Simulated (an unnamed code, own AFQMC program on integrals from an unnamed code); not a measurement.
# SiNF (singlet): AFQMC on the coupled-cluster ladder at distance F1–Si2 = 2.915 Å, cc-pVDZ

How near does AFQMC come to the top of the ladder for SiNF (singlet)?

Computed with the unnamed code, Gaussian basis, and an in-house AFQMC program on its integrals; all values are calculated. Level: cc-pVDZ, frozen cores.

Plan: PBE (unrestricted); r2SCAN (unrestricted); PBE0 (unrestricted); B3LYP (unrestricted); wB97M-V (unrestricted); B2PLYP (unrestricted); CCSD(T) on RHF; Phaseless AFQMC, CISD trial on RHF; Phaseless AFQMC, single-determinant trial on RHF; UHF; CCSD(T) on UHF; Phaseless AFQMC, CISD trial on UHF; Phaseless AFQMC, single-determinant trial on UHF.

2 further runs of the same task are left out: 2 that didn't finish. Runs told in other sessions of the task aren't counted.

### Step 1. What is computed

The geometry derives from a PBE0/def2-TZVP stationary point (not a proven minimum). One bond is set to the value named and the two fragments are kept rigid.

3 atoms, charge 0, spin multiplicity 1.

Atoms are counted from 1 here; the program's logs count them from 0.

Bond lengths: Si2–N3 1.557 Å.

### Step 2. PBE (unrestricted)

File in.yaml:

```yaml
crystal:
  periodic: [false, false, false]
  atoms:
    - {symbol: F, position_ang: [0.000000, 0.000000, 2.462467]}
    - {symbol: Si, position_ang: [0.000000, 0.000000, -0.452533]}
    - {symbol: N, position_ang: [0.000000, 0.000000, -2.009933]}
basis:
  gaussian: {orbitals: cc-pVDZ}
magnetization: {spin_polarized: true, initial_magnetization: 0}
hamiltonian: {xc: {name: PBE}}
output: {orbitals: {seedname: orbitals}}
```

The run is started by

```bash
dft run in.yaml --threads 1 --pin off --events-out ev --progress --plain --max-ram 1382MiB
```

The program printed:

```text
Functional definition: PBE
  name "PBE"
  cite "Perdew, Burke & Ernzerhof, Phys. Rev. Lett. 77, 3865 (1996) doi:10.1103/PhysRevLett.77.3865"
  parent pbe
  parameter kappa = 0.804
  parameter beta = 0.06672455060314922
  exchange = pbe_x(kappa = kappa, mu = beta*pi^2/3)
  correlation = pbe_c(beta = beta)
572 factors; their error is unknown
mean field evaluation 1: about -12046.8078 eV, gradient 6.6e1 eV
mean field evaluation 2: about -11846.8732 eV, gradient 1.7e2 eV
mean field evaluation 4: about -11729.4520 eV, gradient 1.3e2 eV
mean field evaluation 8: about -12069.7984 eV, gradient 3.0e-3 eV
mean field evaluation 16: about -12069.8166 eV, gradient 2.4e0 eV
mean field evaluation 32: about -12069.9920 eV, gradient 1.7e-5 eV
mean field evaluation 64: about -12055.4534 eV, gradient 5.1e1 eV
mean field evaluation 96: about -12069.7288 eV, gradient 1.2e-4 eV
mean field evaluation 128: about -12069.5801 eV, gradient 4.4e-1 eV
mean field evaluation 160: about -12069.7272 eV, gradient 4.2e0 eV
mean field evaluation 192: about -12069.5310 eV, gradient 2.6e0 eV
mean field -12069.99201165 eV, -443.5640250938 hartree, gradient 3.3e-6 eV, S^2 0.609993; 15 other end points of the search recorded, 0 dependent functions left out
reference -12069.99203164 eV, -443.5640258282 hartree; 15, 15 occupied and 31, 31 virtual orbitals, 572 factors
Total energy: -12069.99203164 eV, -443.5640258282 hartree
```

It took 15 s on 1 thread of Arm Neoverse V1, shared host.

From the report: ⟨S²⟩ of the determinant 0.610 (pure singlet: 0.00). The determinant of PBE (⟨S²⟩ 0.61) is far from a pure spin state, so its energy mixes those of several spin states; that is harmless only where they are near-degenerate.

### Step 3. r2SCAN (unrestricted)

in.yaml, as its differences from that of step 2:

```diff
@@ -9,3 +9,2 @@
 magnetization: {spin_polarized: true, initial_magnetization: 0}
-hamiltonian: {xc: {name: PBE}}
-output: {orbitals: {seedname: orbitals}}
+hamiltonian: {xc: {name: r2SCAN}}
```

The command is unchanged.

The program printed, shortened:

```text
Functional definition: r2SCAN
  name "r2SCAN"
  cite "Furness, Kaplan, Ning, Perdew & Sun, J. Phys. Chem. Lett. 11, 8208 (2020) doi:10.1021/acs.jpclett.0c02405"
  cite "Furness, Kaplan, Ning, Perdew & Sun, J. Phys. Chem. Lett. 11, 9248 (2020) doi:10.1021/acs.jpclett.0c03077"
  parent r2scan
[...]
572 factors; their error is unknown
[...]
mean field -12075.41819253 eV, -443.7634335630 hartree, gradient 8.7e-7 eV, S^2 0.825385; 14 other end points of the search recorded, 0 dependent functions left out
reference -12075.41819981 eV, -443.7634338304 hartree; 15, 15 occupied and 31, 31 virtual orbitals, 572 factors
Total energy: -12075.41819981 eV, -443.7634338304 hartree
```

Run time: 28 s. Hardware: 1 thread of Arm Neoverse V1, shared host.

From the report: ⟨S²⟩ of the determinant 0.825 (pure singlet: 0.00). The determinant of r2SCAN (⟨S²⟩ 0.83) is far from a pure spin state, so its energy mixes those of several spin states; that is harmless only where they are near-degenerate.

### Step 4. PBE0 (unrestricted)

in.yaml, as its differences from that of step 3:

```diff
@@ -9,2 +9,3 @@
 magnetization: {spin_polarized: true, initial_magnetization: 0}
-hamiltonian: {xc: {name: r2SCAN}}
+hamiltonian: {xc: {name: PBE0}}
+output: {orbitals: {seedname: orbitals}}
```

The command is unchanged.

The program printed, shortened:

```text
Functional definition: PBE0
  name "PBE0"
  cite "Adamo & Barone, J. Chem. Phys. 110, 6158 (1999) doi:10.1063/1.478522"
  cite "Perdew, Burke & Ernzerhof, Phys. Rev. Lett. 77, 3865 (1996) doi:10.1103/PhysRevLett.77.3865"
  parent pbe
[...]
452 factors; integrals over basis functions are off by at most 7.5e-4 eV
[...]
mean field -12070.26809731 eV, -443.5741710545 hartree, gradient 2.5e-6 eV, S^2 0.909303; 7 other end points of the search recorded, 0 dependent functions left out
reference -12070.26811234 eV, -443.5741716069 hartree; 15, 15 occupied and 31, 31 virtual orbitals, 452 factors
Total energy: -12070.26811234 eV, -443.5741716069 hartree
```

Run time: 7.5 s. Hardware: 1 thread of Arm Neoverse V1, shared host.

From the report: ⟨S²⟩ of the determinant 0.909 (pure singlet: 0.00). The determinant of PBE0 (⟨S²⟩ 0.91) is far from a pure spin state, so its energy mixes those of several spin states; that is harmless only where they are near-degenerate.

### Step 5. B3LYP (unrestricted)

in.yaml, as its differences from that of step 4:

```diff
@@ -9,3 +9,2 @@
 magnetization: {spin_polarized: true, initial_magnetization: 0}
-hamiltonian: {xc: {name: PBE0}}
-output: {orbitals: {seedname: orbitals}}
+hamiltonian: {xc: {name: B3LYP}}
```

Launched as before.

The program printed, shortened:

```text
Functional definition: B3LYP
  name "B3LYP"
  cite "Stephens, Devlin, Chabalowski & Frisch, J. Phys. Chem. 98, 11623 (1994) doi:10.1021/j100096a001"
  cite "Becke, Phys. Rev. A 38, 3098 (1988) doi:10.1103/PhysRevA.38.3098"
  cite "Lee, Yang & Parr, Phys. Rev. B 37, 785 (1988) doi:10.1103/PhysRevB.37.785"
  cite "Vosko, Wilk & Nusair, Can. J. Phys. 58, 1200 (1980) doi:10.1139/p80-159"
[...]
452 factors; integrals over basis functions are off by at most 7.5e-4 eV
[...]
mean field -12078.48499092 eV, -443.8761363251 hartree, gradient 2.8e-6 eV, S^2 0.852216; 4 other end points of the search recorded, 0 dependent functions left out
reference -12078.48514132 eV, -443.8761418522 hartree; 15, 15 occupied and 31, 31 virtual orbitals, 452 factors
Total energy: -12078.48514132 eV, -443.8761418522 hartree
```

Wall time 4.7 s (1 thread of Arm Neoverse V1, shared host).

From the report: ⟨S²⟩ of the determinant 0.852 (pure singlet: 0.00). The determinant of B3LYP (⟨S²⟩ 0.85) is far from a pure spin state, so its energy mixes those of several spin states; that is harmless only where they are near-degenerate.

### Step 6. wB97M-V (unrestricted)

in.yaml, as its differences from that of step 5:

```diff
@@ -9,2 +9,3 @@
 magnetization: {spin_polarized: true, initial_magnetization: 0}
-hamiltonian: {xc: {name: B3LYP}}
+hamiltonian: {xc: {name: wB97M-V}}
+output: {orbitals: {seedname: orbitals}}
```

The command is unchanged.

The program printed, shortened:

```text
Functional definition: wB97M-V
  name "wB97M-V"
  cite "Mardirossian & Head-Gordon, J. Chem. Phys. 144, 214110 (2016) doi:10.1063/1.4952647"
  cite "Becke, J. Chem. Phys. 107, 8554 (1997) doi:10.1063/1.475007"
  cite "Vydrov & Van Voorhis, J. Chem. Phys. 133, 244103 (2010) doi:10.1063/1.3521275"
  # Of w^i u^j: cxij and so on, Table III.
[...]
  gx(w, u) = 1 - cx + cx01*u + cx10*w
  gss(w, u) = css00 + css04*u^4 + css10*w + css20*w^2 + css43*w^4*u^3
  gos(w, u) = cos00 + cos10*w + (cos20 + cos21*u)*w^2 + (cos60 + cos61*u)*w^6
[...]
      + integral(e_c_pw_mod_opposite_spin*gos(b97_w_opposite, b97_u_opposite)) + vv10(b, c)
452 factors; integrals over basis functions are off by at most 7.5e-4 eV
115 factors; integrals over basis functions are off by at most 2.9e-5 eV
[...]
mean field -12076.30266818 eV, -443.7959374438 hartree, gradient 3.1e-6 eV, S^2 0.941734; 6 other end points of the search recorded, 0 dependent functions left out
reference -12076.30269657 eV, -443.7959384870 hartree; 15, 15 occupied and 31, 31 virtual orbitals, 452 factors
Total energy: -12076.30269657 eV, -443.7959384870 hartree
```

Run time: 27 s. Hardware: 1 thread of Arm Neoverse V1, shared host.

From the report: ⟨S²⟩ of the determinant 0.942 (pure singlet: 0.00). The determinant of wB97M-V (⟨S²⟩ 0.94) is far from a pure spin state, so its energy mixes those of several spin states; that is harmless only where they are near-degenerate.

### Step 7. B2PLYP (unrestricted)

in.yaml, as its differences from that of step 6:

```diff
@@ -9,3 +9,3 @@
 magnetization: {spin_polarized: true, initial_magnetization: 0}
-hamiltonian: {xc: {name: wB97M-V}}
-output: {orbitals: {seedname: orbitals}}
+hamiltonian: {xc: {name: B2PLYP}}
+correlation: {electrons: outside_noble_gas}
```

Same command.

The program printed, shortened:

```text
Functional definition: B2PLYP
  name "B2PLYP"
  cite "Grimme, J. Chem. Phys. 124, 034108 (2006) doi:10.1063/1.2148954"
  cite "Becke, Phys. Rev. A 38, 3098 (1988) doi:10.1103/PhysRevA.38.3098"
  cite "Lee, Yang & Parr, Phys. Rev. B 37, 785 (1988) doi:10.1103/PhysRevB.37.785"
[...]
452 factors; integrals over basis functions are off by at most 7.5e-4 eV
[...]
mean field -12067.87357723 eV, -443.4861740647 hartree, gradient 2.3e-6 eV, S^2 1.061578; 14 other end points of the search recorded, 0 dependent functions left out
7 core orbitals not correlated: weight in the atoms' cores, before any rotation towards them, 1.000 or more for the frozen orbitals, at most 0.000 for the correlated occupied ones
reference -12067.87367377 eV, -443.4861776125 hartree; 8, 8 occupied and 31, 31 virtual orbitals, 452 factors
second order -12.83027422 eV of doubles, -0.00000000 eV of singles
Total energy: -12071.33784781 eV, -443.6134836603 hartree
```

Run time: 22 s. Hardware: 1 thread of Arm Neoverse V1, shared host.

From the report: ⟨S²⟩ of the determinant 1.062 (pure singlet: 0.00). The determinant of B2PLYP (⟨S²⟩ 1.06) is far from a pure spin state, so its energy mixes those of several spin states; that is harmless only where they are near-degenerate.

### Step 8. CCSD(T) on RHF

in.yaml, as its differences from that of step 7:

```diff
@@ -8,4 +8,3 @@
   gaussian: {orbitals: cc-pVDZ}
-magnetization: {spin_polarized: true, initial_magnetization: 0}
-hamiltonian: {xc: {name: B2PLYP}}
-correlation: {electrons: outside_noble_gas}
+magnetization: {spin_polarized: false}
+correlation: {method: ccsd_t, electrons: outside_noble_gas, hamiltonian_folder: ham}
```

Launched as before.

The program printed, shortened:

```text
Functional definition: HF
  name "HF"
  cite "Fock, Z. Phys. 61, 126 (1930) doi:10.1007/BF01340294"
  parent pbe
[...]
452 factors; integrals over basis functions are off by at most 7.5e-4 eV
[...]
mean field -12040.27009041 eV, -442.4717646344 hartree, gradient 3.3e-6 eV, S^2 0.000000; 10 other end points of the search recorded, 0 dependent functions left out; unrestricted orbitals would lower it
determinant -12040.27009041 eV, -442.4717646344 hartree, with singles and doubles -12054.30154230 eV, -442.9874109804 hartree
determinant -12039.05595310 eV, -442.4271459111 hartree, with singles and doubles -12049.43647155 eV, -442.8086229282 hartree
determinant -12029.85834700 eV, -442.0891401214 hartree, with singles and doubles -12043.07891909 eV, -442.5749871845 hartree
[...]
unrestricted determinant -12044.97072927 eV, -442.6445099262 hartree, S^2 1.3359
7 core orbitals not correlated: weight in the atoms' cores, before any rotation towards them, 1.000 or more for the frozen orbitals, at most 0.000 for the correlated occupied ones
reference -12040.27009041 eV, -442.4717646344 hartree; 8, 8 occupied and 31, 31 virtual orbitals, 452 factors
second order -14.55691729 eV of doubles, -0.00000000 eV of singles
cycle   1  -12.84539994 eV  change   -2.4e-1 eV  update   2.0e-1
[...]
cycle  20  -14.47134916 eV  change    2.6e-6 eV  update   3.2e-6
perturbative correction -1.96020908 eV, -0.0720363550 hartree
WARN: the results are in doubt because among natural orbitals full CI differs from the method by +0.261 eV
Total energy: -12056.70164865 eV, -443.0756132619 hartree
In doubt: among natural orbitals full CI differs from the method by +0.261 eV
```

It took 7.5 s on 1 thread of Arm Neoverse V1, shared host.

From the report: correlation -16.4316 eV; T1 0.091; largest double amplitude 0.49. Mind the lines of doubt at the end of the log.

This run also writes the integrals to the folder ham.

### Step 9. Phaseless AFQMC, CISD trial on RHF

It reads the integrals that the CCSD(T) run on this determinant wrote.

The run is started by

```bash
afqmc ham --method phaseless --trial cisd --walkers 60 --populations 1 --least-time 40 --time-step 0.005 --steps-per-block 50 --equilibration-blocks 40 --max-blocks 300 --target-error 0.00096 --factor-cut 1e-05 --seed 6334 --release-times 0.24,0.51,0.99,1.62,2.4 --release-step 0.03 --release-every 4 --taylor-order 6
```

The program printed:

```text
orbitals 39  electrons 8 8  factors 267 of 452
reference energy -442.47176463 Eh
CCSD correlation -0.53181213 Eh in 20 cycles, weight of the determinant in the CISD state 0.5965
energy of the start -443.003577 Eh
 block  time / (1/Eh)  mean weight  energy / Eh
     1     0.250  1.0001  -442.989958
     2     0.500  1.0018  -442.996945
     3     0.750  0.9976  -443.014734
     4     1.000  0.9989  -443.014242
     5     1.250  1.0023  -443.024451
     6     1.500  1.0003  -443.050883
     7     1.750  1.0034  -443.036625
     8     2.000  1.0019  -443.015443
     9     2.250  0.9973  -443.020797
    10     2.500  1.0004  -443.023539
    17     4.250  0.9987  -443.073344
    25     6.250  0.9990  -443.019583
    33     8.250  0.9926  -443.293290
    41    10.250  0.9995  -443.019378
    49    12.250  0.9990  -443.063785
    57    14.250  1.0027  -443.017659
    65    16.250  0.9999  -443.059916
    73    18.250  1.0016  -443.012266
    81    20.250  0.9995  -443.023514
    89    22.250  0.9953  -443.009096
    97    24.250  1.0005  -443.075323
   105    26.250  0.9979  -443.032854
   113    28.250  1.0029  -443.037983
   121    30.250  1.0006  -443.032283
   129    32.250  0.9967  -443.009738
   137    34.250  0.9976  -443.074231
   145    36.250  1.0009  -443.030274
   153    38.250  1.0053  -443.090444
   161    40.250  1.0016  -443.041010
   169    42.250  1.0025  -443.059381
   177    44.250  0.9980  -443.058729
   185    46.250  1.0053  -443.069759
   193    48.250  1.0012  -443.079240
   201    50.250  0.9944  -443.039587
   209    52.250  1.0008  -443.053129
   217    54.250  1.0020  -443.032072
   225    56.250  0.9991  -443.058713
   233    58.250  0.9929  -443.068094
   241    60.250  0.9994  -443.323797
   249    62.250  1.0043  -443.027546
   257    64.250  0.9967  -443.009155
   265    66.250  1.0022  -443.044590
   273    68.250  0.9982  -443.043790
   281    70.250  0.9984  -443.032608
   289    72.250  0.9984  -443.033665
   297    74.250  0.9952  -443.019665
   305    76.250  1.0011  -443.062516
   313    78.250  0.9974  -443.027506
   321    80.250  1.0001  -443.100275
   329    82.250  1.0004  -443.050045
   337    84.250  0.9983  -443.054877
blocks merged  error / Eh  count
     1  0.001879  300
     2  0.002223  150
     4  0.002466  75
     8  0.002696  37
    16  0.002796  18
    32  0.002838  9
released: time / (1/Eh)  energy / Eh  error  mean overlap
  0.24  -443.042689  0.003188  0.9966
  0.51  -443.040939  0.004239  0.9996
  0.99  -443.057939  0.005427  0.9696
  1.62  -443.054260  0.007117  1.0215
  2.40  -443.078232  0.011859  0.9736
energy -443.043717 +/- 0.002796 Eh
```

Energy -12055.8337 ± 0.0761 eV. Caveats: constraint bias not in the error; error above the target; large difference.

### Step 10. Phaseless AFQMC, single-determinant trial on RHF

It reads the integrals that the CCSD(T) run on this determinant wrote.

The run is started by

```bash
afqmc ham --method phaseless --trial hf --walkers 120 --populations 1 --least-time 40 --time-step 0.005 --steps-per-block 20 --equilibration-blocks 160 --max-blocks 600 --target-error 0.00288 --factor-cut 1e-05 --seed 6170 --taylor-order 6
```

The program printed:

```text
orbitals 39  electrons 8 8  factors 267 of 452
reference energy -442.47176463 Eh
CCSD correlation -0.53181213 Eh in 20 cycles, weight of the determinant in the CISD state 0.5965
energy of the start -442.471765 Eh
 block  time / (1/Eh)  mean weight  energy / Eh
     1     0.100  1.0039  -442.634054
     2     0.200  1.0048  -442.695402
     3     0.300  1.0024  -442.745260
     4     0.400  1.0010  -442.793598
     5     0.500  1.0020  -442.845933
     6     0.600  1.0018  -442.927129
     7     0.700  1.0020  -442.928833
     8     0.800  1.0037  -442.942912
     9     0.900  1.0030  -442.937032
    10     1.000  0.9987  -442.924160
    20     2.000  0.9991  -442.935922
    39     3.900  1.0013  -443.057158
    58     5.800  0.9983  -443.144510
    77     7.700  0.9959  -442.982280
    96     9.600  0.9996  -442.918593
   115    11.500  1.0019  -443.054186
   134    13.400  1.0008  -443.158320
   153    15.300  0.9986  -442.991469
   172    17.200  0.9981  -442.974051
   191    19.100  0.9990  -443.041134
   210    21.000  0.9973  -443.091888
   229    22.900  0.9996  -442.976972
   248    24.800  1.0002  -442.974742
   267    26.700  1.0016  -443.000989
   286    28.600  1.0006  -443.097748
   305    30.500  1.0017  -442.999902
   324    32.400  0.9993  -443.008844
   343    34.300  0.9997  -442.982800
   362    36.200  1.0001  -442.976697
   381    38.100  1.0019  -443.090007
   400    40.000  0.9975  -443.006173
   419    41.900  1.0006  -443.014627
   438    43.800  0.9983  -442.954264
   457    45.700  1.0042  -442.971209
   476    47.600  1.0005  -443.121508
   495    49.500  1.0001  -442.991529
   514    51.400  0.9970  -443.098066
   533    53.300  1.0044  -443.050158
   552    55.200  1.0007  -443.101632
   571    57.100  1.0047  -443.015275
   590    59.000  1.0036  -442.954841
   609    60.900  0.9989  -442.953841
   628    62.800  0.9992  -443.017194
   647    64.700  0.9998  -442.963548
   666    66.600  1.0004  -442.979457
   685    68.500  0.9983  -443.053086
   704    70.400  1.0027  -442.990819
   723    72.300  0.9955  -442.988929
   742    74.200  0.9965  -443.067869
blocks merged  error / Eh  count
     1  0.002384  600
     2  0.003086  300
     4  0.003857  150
     8  0.004675  75
    16  0.005937  37
    32  0.006399  18
    64  0.007472  9
energy -443.004619 +/- 0.006399 Eh
```

Energy -12054.7698 ± 0.1741 eV. Caveats: constraint bias not in the error; error above the target; large difference.

### Step 11. UHF

in.yaml, as its differences from that of step 8:

```diff
@@ -8,3 +8,4 @@
   gaussian: {orbitals: cc-pVDZ}
-magnetization: {spin_polarized: false}
-correlation: {method: ccsd_t, electrons: outside_noble_gas, hamiltonian_folder: ham}
+magnetization: {spin_polarized: true, initial_magnetization: 0}
+hamiltonian: {xc: hf}
+output: {orbitals: {seedname: orbitals}}
```

The run is started by

```bash
dft run in.yaml --threads 1 --pin off --events-out ev --progress --plain --max-ram 1382MiB
```

The program printed, shortened:

```text
Functional definition: HF
  name "HF"
  cite "Fock, Z. Phys. 61, 126 (1930) doi:10.1007/BF01340294"
  parent pbe
[...]
452 factors; integrals over basis functions are off by at most 7.5e-4 eV
[...]
mean field -12044.97072927 eV, -442.6445099263 hartree, gradient 2.9e-6 eV, S^2 1.335930; 16 other end points of the search recorded, 0 dependent functions left out
reference -12044.97072927 eV, -442.6445099263 hartree; 15, 15 occupied and 31, 31 virtual orbitals, 452 factors
Total energy: -12044.97072927 eV, -442.6445099263 hartree
```

Run time: 4.4 s. Hardware: 1 thread of Arm Neoverse V1, shared host.

From the report: ⟨S²⟩ of the determinant 1.336 (pure singlet: 0.00). The determinant of HF (⟨S²⟩ 1.34) is far from a pure spin state, so its energy mixes those of several spin states; that is harmless only where they are near-degenerate.

[end of part 1 of 2]
